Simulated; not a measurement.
## Rock-salt SrTe

Calculation: PBEsol+SOC (PAW).

Settings: plane-wave cutoff 520 eV, 10×10×10 k mesh, Fermi–Dirac smearing 0.01 eV, PAW data made under PBE.

Cell (relaxed at this level):

```cif
data_SrTe
_chemical_formula_sum 'Sr1 Te1'
_space_group_name_H-M_alt 'P 1'
_space_group_IT_number 1
_cell_length_a 4.67172
_cell_length_b 4.67172
_cell_length_c 4.67172
_cell_angle_alpha 60.000
_cell_angle_beta 60.000
_cell_angle_gamma 60.000
loop_
_space_group_symop_operation_xyz
  'x, y, z'
loop_
_atom_site_label
_atom_site_type_symbol
_atom_site_fract_x
_atom_site_fract_y
_atom_site_fract_z
_atom_site_occupancy
Sr1 Sr 0.00000 0.00000 0.00000 1
Te1 Te 0.50000 0.50000 0.50000 1
```

- bulk modulus = 35.6 GPa
- band gap = 1.28 eV (indirect)
- smallest direct gap on the k points sampled = 2.08 eV
- Γ–Γ gap = 2.54 eV
- pressure derivative B′ of the bulk modulus = 4.2

Measured, for comparison: bulk modulus 39.5 GPa (temperature not stated, not corrected to a static lattice; as tabulated in Roshan et al. (2021), arXiv:2110.13857). Computed (rounded) less measured: bulk modulus -10 %.

The result took very roughly 4 core-minutes.
